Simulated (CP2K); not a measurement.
# PBE/def2-TZVP run of CH6Si (methylsilane)

What is the vertical ionisation energy of CH6Si (methylsilane) at PBE/def2-TZVP? 

The results are computed with CP2K 2026.2.

2 further runs of the same task are left out: 1 that didn't finish, 1 set aside as unsound or not needed.

**The experiment to reproduce.**

From NIST CCCBDB, for the gas: dipole moment 0.74 D.

How close the calculation comes is told below.

### Step 1. The structure to begin with

CH6Si: 8 atoms, total charge 0, spin state singlet. SMILES: `C[SiH3]`. The shape is that of a PBE0-D4/def2-TZVP optimisation.

Bond lengths: C1–Si2 1.871 Å, C1–H3 1.092 Å, C1–H4 1.092 Å, C1–H5 1.092 Å, Si2–H6 1.488 Å, Si2–H7 1.488 Å, Si2–H8 1.488 Å. Some angles: C1–Si2–H6 110.7°, C1–Si2–H7 110.7°, C1–Si2–H8 110.7°, Si2–C1–H3 110.8°, Si2–C1–H4 110.8°, Si2–C1–H5 110.8°, H6–Si2–H7 108.2°, H6–Si2–H8 108.2°, H7–Si2–H8 108.2°, H3–C1–H4 108.1°.

### Step 2. A single-point energy at PBE/def2-TZVP

molecule.inp reads:

```
&GLOBAL
   PROJECT molecule
   RUN_TYPE ENERGY
   PRINT_LEVEL MEDIUM
&END GLOBAL

&FORCE_EVAL
   METHOD Quickstep
   &DFT
      BASIS_SET_FILE_NAME ./def2_tzvp.basis
      POTENTIAL_FILE_NAME POTENTIAL
      # Quickstep
      &QS
         METHOD GAPW
         EPS_DEFAULT 1.0E-10
      &END QS
      &MGRID
         CUTOFF 280
         REL_CUTOFF 50
         NGRIDS 4
      &END MGRID
      # cluster boundary conditions
      &POISSON
         PERIODIC NONE
         POISSON_SOLVER MULTIPOLE
      &END POISSON
      &SCF
         SCF_GUESS ATOMIC
         EPS_SCF 1.0E-07
         MAX_SCF 150
         ADDED_MOS 3
         &DIAGONALIZATION
            ALGORITHM STANDARD
         &END DIAGONALIZATION
         &MIXING
            METHOD DIRECT_P_MIXING
            ALPHA 0.4
         &END MIXING
      &END SCF
      # functional
      &XC
         &XC_FUNCTIONAL
            &GGA_X_PBE
            &END GGA_X_PBE
            &GGA_C_PBE
            &END GGA_C_PBE
         &END XC_FUNCTIONAL
      &END XC
      &PRINT
         &MOMENTS
            PERIODIC F
            REFERENCE COM
            MAX_MOMENT 1
         &END MOMENTS
         &MO ON
            ENERGIES T
            OCCUPATION_NUMBERS T
            NDIGITS 6
            &EACH
               QS_SCF 0
            &END EACH
            ADD_LAST NUMERIC
         &END MO
         &LOWDIN ON
         &END LOWDIN
         &HIRSHFELD OFF
         &END HIRSHFELD
      &END PRINT
   &END DFT
   # atoms, cell and kinds
   &SUBSYS
      # box in angstrom
      &CELL
         ABC 9.8 9.9 10.4
         PERIODIC NONE
      &END CELL
      &COORD
         UNIT bohr
         C     -0.3429853     0.4530429    -1.7769095
         Si     0.3069293    -0.4054407     1.5902045
         H     -2.3441486     0.2126131    -2.2215242
         H      0.7473300    -0.7396766    -3.0609784
         H      0.1636503     2.4202100    -2.1426849
         H     -1.1810032     1.2211788     3.3361036
         H      3.0340687    -0.0756079     2.1918366
         H     -0.3838223    -3.0863196     2.0839522
      &END COORD
      &TOPOLOGY
         &CENTER_COORDINATES
         &END CENTER_COORDINATES
      &END TOPOLOGY
      &KIND C
         BASIS_SET def2-TZVP
         POTENTIAL ALL
         LEBEDEV_GRID 194
         RADIAL_GRID 100
      &END KIND
      &KIND Si
         BASIS_SET def2-TZVP
         POTENTIAL ALL
         LEBEDEV_GRID 194
         RADIAL_GRID 100
      &END KIND
      &KIND H
         BASIS_SET def2-TZVP
         POTENTIAL ALL
         LEBEDEV_GRID 194
         RADIAL_GRID 100
      &END KIND
   &END SUBSYS
&END FORCE_EVAL
```

Started as:

```
$ OMP_NUM_THREADS=1 cp2k.psmp -i molecule.inp > molecule.out 2>&1
```

What it wrote:

```text
CP2K| version string:                                       CP2K version 2026.2
[...]
 GLOBAL| Method name                                                        CP2K
[...]
 GLOBAL| Run type                                                         ENERGY
[...]
 DFT| Spin restricted Kohn-Sham (RKS) calculation                            RKS
 DFT| Multiplicity                                                             1
[...]
 DFT| Charge                                                                   0
[...]
 FUNCTIONAL| GGA_X_PBE:
[...]
 FUNCTIONAL| GGA_C_PBE:
[...]
 QS| Method:                                                                GAPW
[...]
 QS| Density cutoff [a.u.]:                                                140.0
[...]
 QS| Relative density cutoff [a.u.]:                                        25.0
[...]
                             - Atoms:                                          8
[...]
                             - Spherical basis functions:                    104
[...]
 Number of electrons:                                                         26
[...]
     1 P_Mix/Diag. 0.40E+00    0.8     0.41068181      -331.0337456561 -3.31E+02
[...]
    13 DIIS/Diag.  0.15E-06    0.8     0.00000004      -331.0070517473 -3.01E-12
  *** SCF run converged in    13 steps ***
[...]
  Overlap energy of the core charge distribution:               0.00000258111199
  Self energy of the core charge distribution:               -163.23599761699512
  Core Hamiltonian energy:                                   -166.17524954667951
  Hartree energy:                                              50.25802064944541
  Exchange-correlation energy:                                 -9.49066728247432
[...]
                     Mulliken Population Analysis
 #  Atom  Element  Kind  Atomic population                           Net charge
       1     C        1          6.465845                             -0.465845
       2     Si       2         13.852840                              0.147160
       3     H        3          0.862802                              0.137198
       4     H        3          0.862685                              0.137315
       5     H        3          0.862787                              0.137213
       6     H        3          1.031051                             -0.031051
       7     H        3          1.031045                             -0.031045
       8     H        3          1.030946                             -0.030946
 # Total charge                             26.000000                  0.000000
[...]
  Dipole moment [Debye]
    X= -0.1570515E+00 Y=  0.2080257E+00 Z= -0.8241334E+00  Total=      0.8643702
 ENERGY| Total FORCE_EVAL ( QS ) energy [hartree]           -331.007051747295918
[...]
```

Wall time 12 s (1 thread of Arm Neoverse V2, shared host); peak memory 0.55 GiB.

### Step 3. The doublet cation, same level

molecule.inp reads:

```
&GLOBAL
  PROJECT molecule
  RUN_TYPE ENERGY
  PRINT_LEVEL MEDIUM
&END

&FORCE_EVAL
  METHOD QUICKSTEP
  &DFT
    BASIS_SET_FILE_NAME ./def2_tzvp.basis
    POTENTIAL_FILE_NAME POTENTIAL
    CHARGE 1
    MULTIPLICITY 2
    SPIN_POLARIZED T
    &QS
      METHOD GAPW
      EPS_DEFAULT 1.0E-10
    &END
    &MGRID
      CUTOFF 280
      REL_CUTOFF 50
      NGRIDS 4
    &END
    &POISSON
      PERIODIC NONE
      POISSON_SOLVER MULTIPOLE
    &END
    &SCF
      SCF_GUESS ATOMIC
      EPS_SCF 1.0E-06
      MAX_SCF 40
      &OT ON
        MINIMIZER DIIS
        PRECONDITIONER FULL_ALL
      &END
      &OUTER_SCF
        EPS_SCF 1.0E-06
        MAX_SCF 10
      &END
    &END
    &XC
      &XC_FUNCTIONAL
        &GGA_X_PBE
        &END
        &GGA_C_PBE
        &END
      &END
    &END
    &PRINT
      &MOMENTS
        PERIODIC F
        REFERENCE COM
        MAX_MOMENT 1
      &END
      &MO_CUBES
        NLUMO 3
        NHOMO -1
        WRITE_CUBE F
      &END
      &LOWDIN ON
      &END
      &HIRSHFELD OFF
      &END
      &MO_MOLDEN ON
        NDIGITS 8
        NLUMO 3
      &END
    &END
  &END
  &SUBSYS
    # box in angstrom
    &CELL
      ABC [angstrom] 9.8 9.9 10.4
      PERIODIC NONE
    &END
    &COORD
      SCALED T
      C    0.46285255   0.54201869   0.40258702
      Si   0.49794643   0.49613081   0.57391394
      H    0.35479439   0.52916717   0.37996394
      H    0.52172704   0.47826515   0.33725048
      H    0.49020969   0.64716818   0.38397548
      H    0.41760153   0.58307727   0.66274952
      H    0.64520561   0.51376111   0.60452644
      H    0.46064745   0.35283182   0.59903702
    &END
    &KIND C
      BASIS_SET def2-TZVP
      POTENTIAL ALL
      LEBEDEV_GRID 194
      RADIAL_GRID 100
    &END
    &KIND Si
      BASIS_SET def2-TZVP
      POTENTIAL ALL
      LEBEDEV_GRID 194
      RADIAL_GRID 100
    &END
    &KIND H
      BASIS_SET def2-TZVP
      POTENTIAL ALL
      LEBEDEV_GRID 194
      RADIAL_GRID 100
    &END
  &END
&END
```

Started as:

```
$ OMP_NUM_THREADS=1 cp2k.psmp -i molecule.inp > molecule.out 2>&1
```

What it wrote, cut to the lines that bear on the results:

```text
CP2K| version string:                                       CP2K version 2026.2
[...]
 GLOBAL| Method name                                                        CP2K
[...]
 GLOBAL| Run type                                                         ENERGY
[...]
 DFT| Spin unrestricted (spin-polarized) Kohn-Sham calculation               UKS
 DFT| Multiplicity                                                             2
[...]
 DFT| Charge                                                                   1
[...]
 FUNCTIONAL| GGA_X_PBE:
[...]
 FUNCTIONAL| GGA_C_PBE:
[...]
 QS| Method:                                                                GAPW
[...]
 QS| Density cutoff [a.u.]:                                                140.0
[...]
 QS| Relative density cutoff [a.u.]:                                        25.0
[...]
                             - Atoms:                                          8
[...]
                             - Spherical basis functions:                    104
[...]
 Number of electrons:                                                         13
[...]
     1 OT DIIS     0.15E+00    1.7     0.13994485      -318.6188380425 -3.19E+02
[...]
    32 OT DIIS     0.15E+00    1.8     0.00000041      -330.5934629668 -1.47E-08
  *** SCF run converged in    32 steps ***
[...]
  Overlap energy of the core charge distribution:               0.00000258111235
  Self energy of the core charge distribution:               -163.23599761699512
  Core Hamiltonian energy:                                   -166.41944088388902
  Hartree energy:                                              50.61641716874919
  Exchange-correlation energy:                                 -9.17737460224285
[...]
 WARNING : did not converge in ot_eigensolver
 number of iterations          299  exceeded maximum
 current gradient / target gradient   1.8277523196500079E-004  /    1.0000000000000001E-005
[...]
 WARNING : did not converge in ot_eigensolver
 number of iterations          299  exceeded maximum
 current gradient / target gradient   2.5416231498441686E-004  /    1.0000000000000001E-005
[...]
  Dipole moment [Debye]
    X= -0.1191233E-01 Y=  0.9945617E-01 Z= -0.1801834E+00  Total=      0.2061540
[...]
 HOMO - LUMO gap [eV] :    0.080091
 ENERGY| Total FORCE_EVAL ( QS ) energy [hartree]           -330.593462966754828
[...]
```

Wall time 3.4 min (1 thread of Arm Neoverse V2, shared host); peak memory 0.68 GiB.

### Step 4. Results

Level: PBE/def2-TZVP.

```
                                          quantity          value
                       singlet CH6Si: total energy  -331.00705 Eh
                      singlet CH6Si: dipole moment         0.86 D
                        singlet CH6Si: HOMO energy       -7.90 eV
                        singlet CH6Si: LUMO energy       -0.08 eV
                      singlet CH6Si: HOMO–LUMO gap        7.82 eV
                      doublet cation: total energy  -330.59346 Eh
doublet cation: HOMO energy (highest over α and β)      -14.66 eV
 doublet cation: LUMO energy (lowest over α and β)      -14.58 eV
                              doublet cation: ⟨S²⟩          0.754
vertical ionisation energy (to the doublet cation)      11.254 eV
```

Removing an electron at fixed nuclei costs 11.25 eV (1086 kJ/mol). The negative HOMO energy of the first species, 7.90 eV, lies 3.35 eV below that difference. At PBE/def2-TZVP: The measured dipole moment is 0.74 D (NIST CCCBDB); the computed value is 0.12 D (17 %) too high.
